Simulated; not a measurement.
# SO2 (sulfur dioxide) at RPA@PBE/def2-TZVPP

Aim: the vertical ionisation energy of SO2 (sulfur dioxide) at RPA@PBE/def2-TZVPP, from 2 runs. 

The calculation is run with an electronic-structure code.

41 further runs of the same task are left out: 1 that didn't finish, 40 set aside as unsound or not needed.

**Measured values to compare with.**

NIST CCCBDB quotes, for the gas: vertical ionisation energy 12.5 eV.

The runs below are set against these values where they give the same quantity.

### Step 1. The structure to begin with

SO2: 3 atoms, total charge 0, spin state singlet. SMILES: `O=S=O`. The shape is that of a PBE0-D4/def2-TZVP optimisation.

Bond lengths: O1–S2 1.431 Å, S2–O3 1.431 Å. Angles: O1–S2–O3 118.9°.

### Step 2. The energy at RPA@PBE/def2-TZVPP

job.yaml reads:

```yaml
crystal:
  periodic: [false, false, false]
  atoms:
    - symbol: O
      position_ang: [-0.974420, 0.645900, -0.459510]
    - symbol: S
      position_ang: [0.269520, 0.357380, 0.186790]
    - symbol: O
      position_ang: [0.704900, -1.003280, 0.272720]
basis:
  gaussian:
    orbitals: def2-TZVPP
hamiltonian:
  xc: {name: PBE}
correlation:
  method: rpa
  frozen_orbitals: {O: 1, S: 5}
accuracy: high
```

On the command line:

```sh
dft run job.yaml --threads 1 --pin off --max-ram 3480MiB --events-out events.jsonl --progress --plain --runs-dir runs
```

The log of the run:

```text
Warning: RAYON_NUM_THREADS=1 ignored (pool sized by the plan → 1); use --threads N
Functional definition: PBE
  name "PBE"
  parameter kappa = 0.804
  parameter beta = 0.06672455060314922
  exchange = pbe_x(kappa = kappa, mu = beta*pi^2/3)
  correlation = pbe_c(beta = beta)
1620 factors; integrals over basis functions are off by at most 3.2e-9 eV
mean field evaluation 1: about -14912.7631 eV, gradient 7.9e1 eV
mean field evaluation 2: about -14912.7611 eV, gradient 7.9e1 eV
mean field evaluation 4: about -14922.4380 eV, gradient 1.2e1 eV
mean field evaluation 8: about -14922.7397 eV, gradient 2.4e-1 eV
mean field evaluation 16: about -14922.7398 eV, gradient 1.0e-6 eV
mean field -14922.73979818 eV, -548.4005725868 hartree, gradient 4.3e-8 eV, S^2 0.000000; 0 other end points of the search recorded, 0 dependent functions left out
7 core orbitals not correlated: weight in the atoms' cores, before any rotation towards them, 1.000 or more for the frozen orbitals, at most 0.000 for the correlated occupied ones
reference -14891.59329353 eV, -547.2559596527 hartree; 9, 9 occupied and 88, 88 virtual orbitals, 1620 factors
Total energy: -14918.22435645 eV, -548.2346331640 hartree
```

It took 6.9 s on 1 thread of Arm Neoverse V1, shared host; peak memory 0.33 GiB.

### Step 3. The doublet cation, same level

input.yaml reads:

```yaml
crystal:
  periodic: [false, false, false]
  atoms:
    - symbol: O
      position_ang: [-0.974420, 0.645900, -0.459510]
    - symbol: S
      position_ang: [0.269520, 0.357380, 0.186790]
    - symbol: O
      position_ang: [0.704900, -1.003280, 0.272720]
basis:
  gaussian:
    orbitals: def2-TZVPP
total_charge: 1
magnetization:
  spin_polarized: true
  initial_magnetization: 1
hamiltonian:
  xc: pbe
correlation:
  method: rpa
  frozen_orbitals: {O: 1, S: 5}
accuracy: high
```

On the command line:

```sh
dft run input.yaml --threads 1 --pin off --max-ram 3480MiB --events-out events.jsonl --progress --plain --runs-dir runs
```

The log of the run, shortened:

```text
Warning: RAYON_NUM_THREADS=1 ignored (pool sized by the plan → 1); use --threads N
[... 2 set-up lines as earlier in the session ...]
[...]
1620 factors; integrals over basis functions are off by at most 3.2e-9 eV
[...]
mean field -14910.68374762 eV, -547.9575209005 hartree, gradient 8.9e-9 eV, S^2 0.753380; 8 other end points of the search recorded, 0 dependent functions left out
7 core orbitals not correlated: weight in the atoms' cores, before any rotation towards them, 1.000 or more for the frozen orbitals, at most 0.000 for the correlated occupied ones
reference -14879.32697081 eV, -546.8051806074 hartree; 9, 8 occupied and 88, 89 virtual orbitals, 1620 factors
Total energy: -14905.96737728 eV, -547.7841974874 hartree
```

Wall time 24 s (1 thread of Arm Neoverse V1, shared host); peak memory 0.35 GiB.

### Step 4. Results

At RPA@PBE/def2-TZVPP, 7 core orbitals frozen:

```
                                          quantity          value
                         singlet SO2: total energy  -548.23463 Eh
     singlet SO2: RPA correlation energy (valence)     -978.7 mEh
                      doublet cation: total energy  -547.78420 Eh
  doublet cation: RPA correlation energy (valence)     -979.0 mEh
 doublet cation: ⟨S²⟩ of the reference determinant          0.753
vertical ionisation energy (to the doublet cation)      12.257 eV
```

In words: The vertical ionisation energy comes to 12.26 eV (1183 kJ/mol). The measured vertical value is 12.50 eV (NIST CCCBDB): this level is 0.24 eV (1.9 %) too low.
